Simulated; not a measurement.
**CH₄ (triplet): one geometry, many settings at distance H1–H2 along a hydrogen transfer = 0.871 Å**

What do other methods and options give for CH₄ (triplet) at this geometry, and how long do they take?

Method: the settings change from run to run; program: unnamed code, Gaussian basis.

5 further runs of the same task are left out: 5 that didn't finish.

## 1. The geometry

The geometry derives from fragments relaxed apart (PBE0/def2-TZVP) and kept rigid, so it is no stationary point. A hydrogen atom is moved between rigid fragments.

5 atoms, charge 0, spin multiplicity 3.

Atoms are counted from 1 here; the program's logs count them from 0.

Bond lengths: H2–C3 1.257 Å, C3–H4 1.079 Å, C3–H5 1.079 Å. Angles: H2–C3–H4 112.6°, H2–C3–H5 112.6°, H4–C3–H5 134.8°.

## 2. CASCI(4,6)/6-31G

in.yaml

```yaml
crystal:
  periodic: [false, false, false]
  atoms:
    - {symbol: H, position_ang: [-1.967404, 0.000000, 0.000000]}
    - {symbol: H, position_ang: [-1.096404, 0.000000, 0.000000]}
    - {symbol: C, position_ang: [0.160596, 0.000000, 0.000000]}
    - {symbol: H, position_ang: [0.575064, 0.000000, 0.996161]}
    - {symbol: H, position_ang: [0.575064, 0.000000, -0.996161]}
basis:
  gaussian: {orbitals: 6-31G}
magnetization: {spin_polarized: false, initial_magnetization: 2}
correlation: {active_space: {window: {electrons: 4, orbitals: 6}, fixed_orbitals: true}}
output: {forces: true}
```

The run is started by

```console
$ dft run in.yaml --threads 1 --pin off --events-out ev --progress --plain --max-ram 2393MiB
```

Standard output:

```text
Functional definition: HF
  name "HF"
  cite "Fock, Z. Phys. 61, 126 (1930) doi:10.1007/BF01340294"
  parent pbe
  exchange = exact_x
  correlation = 0
255 factors; integrals over basis functions are off by at most 6.7e-4 eV
mean field evaluation 1: about -1087.7381 eV, gradient 1.0e1 eV
mean field evaluation 2: about -1087.7366 eV, gradient 1.0e1 eV
mean field evaluation 4: about -1088.2145 eV, gradient 1.0e0 eV
mean field evaluation 8: about -1088.2185 eV, gradient 2.2e-6 eV
mean field -1088.21853132 eV, -39.9912934050 hartree, gradient 3.8e-6 eV, S^2 2.000000; 0 other end points of the search recorded, 0 dependent functions left out
reference -1088.21853132 eV, -39.9912934050 hartree; 6, 4 occupied and 11, 13 virtual orbitals, 255 factors
state -1088.32917178 eV, -39.9953593670 hartree
the calculation of the forces begins
Total energy: -1088.32917178 eV, -39.9953593670 hartree
Atom 0 at    -1.967404     0.000000     0.000000 Å, force    -1.322272     0.000000    -0.000000 eV/Å
Atom 1 at    -1.096404     0.000000     0.000000 Å, force     0.679545    -0.000000    -0.000000 eV/Å
Atom 2 at     0.160596     0.000000     0.000000 Å, force    -0.419179    -0.000000    -0.000000 eV/Å
Atom 3 at     0.575064     0.000000     0.996161 Å, force     0.530953     0.000000    -0.375543 eV/Å
Atom 4 at     0.575064     0.000000    -0.996161 Å, force     0.530953    -0.000000     0.375543 eV/Å
Dipole moment:     0.140552    -0.000000    -0.000000 e Å
```

Run time: 0.12 s. Hardware: 1 thread of Arm Neoverse V1, shared host.

From the report: 48 determinants; active occupations 1.99, 1.00, 1.00, 0.00, 0.00, 0.00.

## 3. CASCI(2,8)/6-31G

Edit in.yaml of step 2 so:

```diff
@@ -11,3 +11,2 @@
 magnetization: {spin_polarized: false, initial_magnetization: 2}
-correlation: {active_space: {window: {electrons: 4, orbitals: 6}, fixed_orbitals: true}}
-output: {forces: true}
+correlation: {active_space: {window: {electrons: 2, orbitals: 8}, fixed_orbitals: true}}
```

The command is unchanged.

Standard output:

```text
Functional definition: HF
  name "HF"
  cite "Fock, Z. Phys. 61, 126 (1930) doi:10.1007/BF01340294"
  parent pbe
  exchange = exact_x
  correlation = 0
255 factors; integrals over basis functions are off by at most 6.7e-4 eV
mean field evaluation 1: about -1087.7381 eV, gradient 1.0e1 eV
mean field evaluation 2: about -1087.7366 eV, gradient 1.0e1 eV
mean field evaluation 4: about -1088.2145 eV, gradient 1.0e0 eV
mean field evaluation 8: about -1088.2185 eV, gradient 2.2e-6 eV
mean field -1088.21853132 eV, -39.9912934050 hartree, gradient 3.8e-6 eV, S^2 2.000000; 0 other end points of the search recorded, 0 dependent functions left out
reference -1088.21853132 eV, -39.9912934050 hartree; 6, 4 occupied and 11, 13 virtual orbitals, 255 factors
state -1088.26323414 eV, -39.9929362033 hartree
Total energy: -1088.26323414 eV, -39.9929362033 hartree
```

Wall time 0.09 s (1 thread of Arm Neoverse V1, shared host).

From the report: 16 determinants; active occupations 1.00, 1.00, 0.00, 0.00, 0.00, 0.00, 0.00, 0.00.

## 4. CASSCF(2,7)/6-31G

Edit in.yaml of step 3 so:

```diff
@@ -11,2 +11,4 @@
 magnetization: {spin_polarized: false, initial_magnetization: 2}
-correlation: {active_space: {window: {electrons: 2, orbitals: 8}, fixed_orbitals: true}}
+correlation: {active_space: {window: {electrons: 2, orbitals: 7}}}
+scf: {lower_state_search: off}
+output: {forces: true}
```

Launched as before.

Standard output, shortened:

```text
Functional definition: HF
  name "HF"
  cite "Fock, Z. Phys. 61, 126 (1930) doi:10.1007/BF01340294"
  parent pbe
[...]
255 factors; integrals over basis functions are off by at most 6.7e-4 eV
[...]
mean field -1088.21853132 eV, -39.9912934050 hartree, gradient 3.8e-6 eV, S^2 2.000000; 0 other end points of the search recorded, 0 dependent functions left out
reference -1088.21853132 eV, -39.9912934050 hartree; 6, 4 occupied and 11, 13 virtual orbitals, 255 factors
state -1088.29473635 eV, -39.9940938882 hartree
[...]
Total energy: -1088.29473635 eV, -39.9940938882 hartree
Atom 0 at    -1.967404     0.000000     0.000000 Å, force    -1.217156    -0.000000    -0.000000 eV/Å
Atom 1 at    -1.096404     0.000000     0.000000 Å, force     0.469705     0.000000     0.000000 eV/Å
Atom 2 at     0.160596     0.000000     0.000000 Å, force    -0.098836    -0.000000     0.000000 eV/Å
Atom 3 at     0.575064     0.000000     0.996161 Å, force     0.423143    -0.000000    -0.571001 eV/Å
Atom 4 at     0.575064     0.000000    -0.996161 Å, force     0.423143    -0.000000     0.571001 eV/Å
Dipole moment:     0.152223     0.000000    -0.000000 e Å
Checks for a lower state left out: stability, starts, cluster_reference, orbital_swaps, neighbouring_geometries, increment
```

Run time: 0.15 s. Hardware: 1 thread of Arm Neoverse V1, shared host.

From the report: 49 determinants; active occupations 1.00, 1.00, 0.00, 0.00, 0.00, 0.00, 0.00.

## 5. NEVPT4(SD)(4,3)/STO-3G

Edit in.yaml of step 4 so:

```diff
@@ -9,6 +9,4 @@
 basis:
-  gaussian: {orbitals: 6-31G}
+  gaussian: {orbitals: STO-3G}
 magnetization: {spin_polarized: false, initial_magnetization: 2}
-correlation: {active_space: {window: {electrons: 2, orbitals: 7}}}
-scf: {lower_state_search: off}
-output: {forces: true}
+correlation: {method: fic_nevpt4_sd, electrons: outside_noble_gas, active_space: {window: {electrons: 4, orbitals: 3}}}
```

Same command.

Standard output:

```text
Functional definition: HF
  name "HF"
  cite "Fock, Z. Phys. 61, 126 (1930) doi:10.1007/BF01340294"
  parent pbe
  exchange = exact_x
  correlation = 0
113 factors; integrals over basis functions are off by at most 8.1e-6 eV
mean field evaluation 1: about -1074.3251 eV, gradient 6.1e0 eV
mean field evaluation 2: about -1074.3623 eV, gradient 6.1e0 eV
mean field evaluation 4: about -1074.6818 eV, gradient 3.4e-1 eV
mean field evaluation 8: about -1074.6823 eV, gradient 1.9e-4 eV
mean field -1074.68225920 eV, -39.4938445799 hartree, gradient 2.8e-6 eV, S^2 2.000000; 0 other end points of the search recorded, 0 dependent functions left out
reference -1074.68225920 eV, -39.4938445799 hartree; 6, 4 occupied and 3, 5 virtual orbitals, 113 factors
state -1074.68225920 eV, -39.4938445799 hartree
state -1074.68225920 eV, -39.4938445799 hartree; corrected -1076.73154616 eV, -39.5691544864 hartree
WARN: 1 active orbitals are nearly empty or full. The corrections depend on them more than the energy does, and are more stable in an active space without them
Total energy: -1076.73154616 eV, -39.5691544864 hartree
```

Wall time 0.24 s (1 thread of Arm Neoverse V1, shared host).

From the report: 2 determinants; active occupations 2.00, 1.00, 1.00. The report marks this result as in doubt.

## 6. The runs in one table

Where basis and cores are those of an earlier FCI/6-31G run (-1091.3362 eV), and the state is the same kind, the miss against it is given. † marks a result that the program doubts.

```csv
level,correlated,functions,energy (eV),from FCI (meV),time
"CASCI(4,6)/6-31G",,17,-1088.3292,3007.1,0.12 s
"CASCI(2,8)/6-31G",,17,-1088.2632,3073.0,0.09 s
"CASSCF(2,7)/6-31G",,17,-1088.2947,3041.5,0.15 s
"NEVPT4(SD)(4,3)/STO-3G †",outside noble gas,9,-1076.7315,,0.24 s
```

## 7. What came out

```
quantity                             value
    runs                                 4
quickest          CASCI(2,8)/6-31G, 0.09 s
 slowest  NEVPT4(SD)(4,3)/STO-3G †, 0.24 s
```

What this shows: Total energies in different bases, with other cores or another treatment of relativity can't be set against each other. NEVPT4(SD)(4,3)/STO-3G † took 3 times as long as CASCI(2,8)/6-31G; the jobs differ in more than the method. Hartree-Fock, CASSCF and CASCI lack dynamic correlation by design.
